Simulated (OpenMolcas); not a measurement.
# HO (SMILES [OH]): UHF/6-31G

Wanted: a single-point energy of HO. 

The results are computed with OpenMolcas 26.06.

**What is known from experiment.**

Vacuum-ultraviolet Fourier-transform absorption of the gas gives the D ²Σ⁻ state through effective-Hamiltonian fits. The radicals were made in discharges through water vapour (H₂O or D₂O) and helium. Measured from the lowest X ²Π level, the v=0 term origin is 81798.3457 ± 0.0084 cm⁻¹ for OH and 81904.8700 ± 0.0092 cm⁻¹ for OD [1]. The v=1 origins are 84361.745 ± 0.033 cm⁻¹ (OH) and 83813.5024 ± 0.0059 cm⁻¹ (OD) [1], which puts the first vibrational interval at 2563.40 and 1908.63 cm⁻¹ respectively. The rotational constant B for v=0 is 15.201 ± 0.014 cm⁻¹ in OH, where the level is locally perturbed, and 8.22893 ± 0.00045 cm⁻¹ in OD; for OD in v=1 it is 8.0568 ± 0.0059 cm⁻¹ [1].

These origins are neither vertical energies nor differences between potential minima. The stretch is softer in the D state than in the ground state, so zero-point motion lowers the OH origin by several hundred cm⁻¹ from the minimum-to-minimum energy, and lowers that of OD by less.

Effective-Hamiltonian fits to earlier experimental term values describe the lower states. For X ²Π (v=0), B is 18.5504 cm⁻¹ in OH and 9.8831 cm⁻¹ in OD, and the spin-orbit constant A of OH is −139.0746 cm⁻¹ [1]. The A ²Σ⁺ (v=0) origin of OD lies at 32528.873 cm⁻¹ on the same energy scale [1].

Infrared spectroscopy of a carbon-doped argon matrix at 10 K, irradiated with vacuum-ultraviolet light, shows a band at 3548.5 cm⁻¹ that is assigned to the OH stretch with reference to earlier work [2]. The matrix lowers the frequency slightly, by roughly 20 cm⁻¹ from that of the free radical. Anharmonicity matters more: it places the gas-phase fundamental roughly 170 cm⁻¹ below the harmonic frequency.

Sources

[1] "High-resolution one-photon absorption spectroscopy of the $D\,{}^2\Sigma^- \leftarrow X\,{}^2\Pi$ system of radical OH and OD" (2017, arXiv:1709.02509)
[2] "Laboratory experiments on the low temperature formation of carbonaceous grains in the ISM" (2017, arXiv:1710.08445)

The runs below aren't set against these values.

### 1 Starting point

The species is HO (2 atoms), typed as a doublet with charge 0. As SMILES, `[OH]`. The start is not the relaxed shape.

### 2 A single-point energy at UHF/6-31G

File run.inp:

```
&gateway
baslib=$CurrDir
coord
2
angstrom
O        1.039722      -0.332882       0.536386
H       -0.415880       0.133150      -0.214550
basis=6-31G
group=NoSym
&seward
&scf
uhf
spin=2
thresholds=1e-10 1e-07 1e-07 1e-05
prorbitals=1 1
```

The basis set 6-31G is read from a file made from the Basis Set Exchange's data (not shown).

Launch:

```console
$ export MOLCAS_MEM=1860
$ pymolcas run.inp > run.log
```

What it wrote:

```text
--- Start Module: gateway ---

                                              &GATEWAY

                       available to each process: 1.9 GB of memory, 1 thread

 Basis Set     1 Label: O.6-31G
 Basis set is read from library:.
 basistype.tbl is not found

 Basis Set     2 Label: H.6-31G
 Basis set is read from library:.
 basistype.tbl is not found

++    Symmetry information:
      ---------------------

                    Character Table for C1

                             E
                    a        1  x, y, xy, Rz, z, xz, Ry, yz, Rx, I
--

++    Basis set information:
      ----------------------

      Basis set label: O.6-31G.........

      Electronic valence basis set:
      ------------------
      Associated Effective Charge   8.000000 au
      Associated Actual Charge      8.000000 au
      Nuclear Model: Point charge

      Shell  nPrim  nBasis  Cartesian Spherical Contaminant
         s      10       3        X
         p       4       2        X

      Basis set label: H.6-31G.........

      Electronic valence basis set:
      ------------------
      Associated Effective Charge   1.000000 au
      Associated Actual Charge      1.000000 au
      Nuclear Model: Point charge

      Shell  nPrim  nBasis  Cartesian Spherical Contaminant
         s       4       2        X
--

++    Molecular structure info:
      -------------------------

                    ************************************************
                    **** Cartesian Coordinates / bohr, angstrom ****
                    ************************************************

     Center  Label                x              y              z                     x              y              z
        1      O1               1.964790      -0.629056       1.013623              1.039722      -0.332882       0.536386
        2      H2              -0.785899       0.251617      -0.405441             -0.415880       0.133150      -0.214550
--

            Nuclear Potential Energy              2.48600509 au

--- Stop Module: gateway /rc=_RC_ALL_IS_WELL_ ---

--- Start Module: seward ---

                                              &SEWARD

                       available to each process: 1.9 GB of memory, 1 thread

               SEWARD will generate:
                  Multipole Moment integrals up to order  2
                  Kinetic Energy integrals
                  Nuclear Attraction integrals (point charge)
                  One-Electron Hamiltonian integrals
                  Velocity integrals
                  Orbital angular momentum around (  1.8017  -0.5769   0.9295 )
                  Velocity quadrupole around (  1.8017  -0.5769   0.9295 )
                  Two-Electron Repulsion integrals

                   Integrals are discarded if absolute value <: 1.00E-14
                   Integral cutoff threshold is set to       <: 1.00E-16

            Nuclear Potential Energy              2.48600509 au

      Basis set specifications :
      Symmetry species         a
      Basis functions           11

--- Stop Module: seward /rc=_RC_ALL_IS_WELL_ ---

--- Start Module: scf ---

                                                &SCF

                       available to each process: 1.9 GB of memory, 1 thread

++    Input section:
      --------------

      Header of the integral files:

      Cartesian coordinates in angstrom:
      -----------------------------------------------------
      No.  Label        X            Y            Z
      -----------------------------------------------------
       1   O1         1.03972200  -0.33288200   0.53638600
       2   H2        -0.41588000   0.13315000  -0.21455000
      -----------------------------------------------------
      Nuclear repulsion energy =    2.48600509
--

++    Orbital specifications:
      -----------------------

      Symmetry species               1
                                     a
      Frozen orbitals                0
      Occupied orbitals alpha        5
      Occupied orbitals beta         4
      Secondary orbitals alpha       6
      Secondary orbitals beta        7
      Deleted orbitals               0
      Total number of orbitals      11
      Number of basis functions     11
--

      Molecular charge                           0.000

++    Optimization specifications:
      ----------------------------

      SCF Algorithm: Conventional USCF
      D(i)-D(i-1) density differences are used
      Number of density matrices in core                 5
      Maximum number of NDDO SCF iterations            400
      Maximum number of HF SCF iterations              400
      Threshold for SCF energy change             1.00E-10
      Threshold for density matrix                1.00E-07
      Threshold for Fock matrix                   1.00E-07
      Threshold for linear dependence             1.00E-09
      Threshold at which DIIS is turned on        1.50E-01
      Maximum depth in the DIIS procedure                5
      Maximum depth in the BFGS Hessian update          30
      Threshold at which QNR/C2DIIS is turned on  7.50E-02
      Threshold for Norm(delta) (QNR/C2DIIS)      1.00E-05
      All orbitals punched on: UHFORB
--

      Input vectors read from INPORB
      Orbital file label: *Guess orbitals

++ Convergence information
                               UHF SCF        iterations: Energy and convergence statistics

Iter     Tot. SCF        One-elec.       Two-elec.     Energy      Max Dij or  Max Fij      DNorm      TNorm      AccCon     Time
         Energy          Energy          Energy        Change      Delta Norm                                                in Sec.
   1   -75.175553694  -110.236860183    32.575301398   0.00E+00    3.92E-01*   9.44E-02*    3.63E+00   2.30E+01   None         0.
   2   -75.203704352  -108.218183067    30.528473624  -2.82E-02*   1.89E-01*   8.72E-02*    5.85E-01   2.23E+01   EDIIS        0.
   3   -75.213573155  -109.570598469    31.871020223  -9.87E-03*   1.73E-01*   4.63E-02*    3.20E-01   2.28E+01   EDIIS        0.
   4   -75.221067802  -108.715163668    31.008090776  -7.49E-03*   1.34E-01*   3.51E-02*    1.86E-01   2.25E+01   EDIIS        0.
   5   -75.226584141  -109.147754165    31.435164933  -5.52E-03*   1.31E-01*   3.08E-02*    1.50E-01   2.27E+01   c2DIIS       0.
   6   -75.232998351  -108.898023362    31.179019920  -6.41E-03*   8.56E-02*   1.39E-01*    1.42E-01   2.26E+01   c2DIIS       0.
   7   -75.217533072  -108.885442240    31.181904078   1.55E-02*   8.69E-03*   2.45E-02*    1.62E-01   2.26E+01   c2DIIS       0.
   8   -75.216685818  -108.974781838    31.272090930   8.47E-04*   9.98E-03*   2.46E-03*    2.60E-02   2.26E+01   QNRc2DIIS    0.
   9   -75.216720222  -108.975899572    31.273174260  -3.44E-05*   3.89E-01*   2.37E-03*    1.01E-02   2.26E+01   QNRc2DIIS    0.
  10   -75.218148789  -108.941839300    31.237685421  -1.43E-03*   1.26E-01*   4.41E-02*    3.78E-01   2.26E+01   QNRc2DIIS    0.
  11   -75.224708672  -108.823413817    31.112700054  -6.56E-03*   5.62E-01*   2.83E-02*    1.47E-01   2.26E+01   QNRc2DIIS    0.
  12   -75.237317476  -108.695896697    30.972574130  -1.26E-02*   1.12E-01*   5.19E-02*    5.86E-01   2.25E+01   QNRc2DIIS    0.
  13   -75.242155420  -108.672510045    30.944349535  -4.84E-03*   2.07E-01*   4.17E-02*    1.11E-01   2.25E+01   QNRc2DIIS    0.
  14   -75.247116357  -108.739157196    31.006035748  -4.96E-03*   2.77E-02*   6.38E-03*    2.28E-01   2.26E+01   QNRc2DIIS    0.
  15   -75.247298542  -108.720406625    30.987102993  -1.82E-04*   1.65E-02*   4.48E-03*    3.34E-02   2.26E+01   QNRc2DIIS    0.
  16   -75.247350226  -108.715237958    30.981882641  -5.17E-05*   7.84E-03*   9.80E-04*    2.57E-02   2.26E+01   QNRc2DIIS    0.
  17   -75.247357057  -108.716989417    30.983627270  -6.83E-06*   2.05E-03*   2.64E-04*    7.86E-03   2.26E+01   QNRc2DIIS    0.
  18   -75.247357560  -108.715980083    30.982617432  -5.03E-07*   3.01E-04*   7.77E-05*    2.25E-03   2.26E+01   QNRc2DIIS    0.
  19   -75.247357586  -108.715753429    30.982390753  -2.52E-08*   9.66E-05*   1.45E-05*    4.31E-04   2.26E+01   QNRc2DIIS    0.
  20   -75.247357587  -108.715749490    30.982386812  -1.40E-09*   2.28E-05*   4.63E-06*    1.15E-04   2.26E+01   QNRc2DIIS    0.
  21   -75.247357587  -108.715766675    30.982403997  -1.10E-10*   2.02E-06    9.02E-07*    3.09E-05   2.26E+01   QNRc2DIIS    0.
  22   -75.247357587  -108.715767390    30.982404712  -1.85E-12    1.15E-06    3.35E-07*    2.67E-06   2.26E+01   QNRc2DIIS    0.
  23   -75.247357587  -108.715767175    30.982404497  -3.41E-13    1.48E-07    4.06E-08     1.52E-06   2.26E+01   QNRc2DIIS    0.

       Convergence after  23 Iterations
--

 *****************************************************************************************************************************
 *                                             SCF/KS-DFT Program, Final results                                             *
 *                                                       Final Results                                                       *
 *****************************************************************************************************************************

::    Total SCF energy                                -75.2473575871
      One-electron energy                            -108.7157671747
      Two-electron energy                              30.9824044970
      Nuclear repulsion energy                          2.4860050905
      Kinetic energy (interpolated)                    75.0560070388
      Virial theorem                                    1.0025494368
      Total spin, S(S+1)                                1.4568560866
      Total spin, S                                     0.8064670247
      Max non-diagonal density matrix element           0.0000000731
      Max non-diagonal Fock matrix element              0.0000000206

      All orbitals with orbital energies smaller than  E(LUMO)+0.5 are printed

++    Molecular orbitals:
      -------------------

      Title: UHF orbitals (alpha)

      Molecular orbitals for symmetry species 1: a

          Orbital            1         2         3         4         5         6
          Energy          -20.6836   -1.2591   -0.6502   -0.5617   -0.5087    0.0959
          Occ. No.          1.0000    1.0000    1.0000    1.0000    1.0000    0.0000

--

      All orbitals with orbital energies smaller than  E(LUMO)+0.5 are printed

++    Molecular orbitals:
      -------------------

      Title: UHF orbitals (beta)

      Molecular orbitals for symmetry species 1: a

          Orbital            1         2         3         4         5         6
          Energy          -20.6775   -1.2261   -0.6311   -0.5528    0.0957    0.1067
          Occ. No.          1.0000    1.0000    1.0000    1.0000    0.0000    0.0000

--

++    Molecular charges:
      ------------------

      Mulliken charges per centre and basis function type
      ---------------------------------------------------

                            O1                      H2
                     alpha        beta       alpha        beta
      1s           1.9985      1.9972      0.8851      0.0330
      2px          0.3544      0.8641      0.0000      0.0000
      2pz          0.8282      0.2324      0.0000      0.0000
      2py          0.9338      0.8732      0.0000      0.0000
      Total        4.1149      3.9670      0.8851      0.0330
      Total              8.0818                  0.9182

      Charge           -0.0818                  0.0818

      Total electronic charge=    9.000000

      Total            charge=   -0.000000
--

++    Molecular orbitals:
      -------------------

      Title: Natural orbitals

      Molecular orbitals for symmetry species 1: a

          Orbital            1         2         3         4         5         6         7         8         9        10
          Energy          -20.6797   -0.5573   -1.2429   -0.4081   -0.2579   -0.0247    0.9678    1.1177    1.1254    1.2027
          Occ. No.          2.0000    2.0000    2.0000    1.5415    1.0000    0.4585    0.0000    0.0000    0.0000    0.0000

          Orbital           11
          Energy            1.3068
          Occ. No.          0.0000

--

++    Molecular properties:
      ---------------------

      Charge (e):
                      =   -0.0000
      Dipole Moment (debye):
      Origin of the operator (angstrom)=    0.9534   -0.3053    0.4919
                   X= -5.4396E-01               Y=  1.7416E-01               Z= -2.8063E-01           Total=  6.3638E-01
      Quadrupole Moment (debye*angstrom):
      Origin of the operator (angstrom)=    0.9534   -0.3053    0.4919
                  XX= -5.3808E+00              XY= -5.9814E-01              XZ=  4.1883E-01              YY= -6.6714E+00
                  YZ=  1.0554E-01              ZZ= -5.7196E+00
      In traceless form (debye*angstrom)
                  XX=  8.1467E-01              XY= -8.9721E-01              XZ=  6.2824E-01              YY= -1.1212E+00
                  YZ=  1.5832E-01              ZZ=  3.0652E-01
--

--- Stop Module: scf /rc=_RC_ALL_IS_WELL_ ---

.##################.
.# Happy landing! #.
.##################.

    Timing: Wall=1.44 User=1.11 System=0.28
```

It took 1.6 s on 1 thread of Arm Neoverse V2, shared host; peak memory 0.37 GiB.

### 3 Outcome

Level: UHF/6-31G.

| quantity | value |
| --- | --- |
| total energy | -75.24736 Eh |
| dipole moment | 0.64 D |
| HOMO energy (highest over α and β) | -13.84 eV |
| LUMO energy (lowest over α and β) | 2.60 eV |
| ⟨S²⟩ | 1.457 |

⟨S²⟩ is 1.46 where a pure doublet has 0.75: the reference is spin-contaminated. The run may have ended on a state above the lowest.
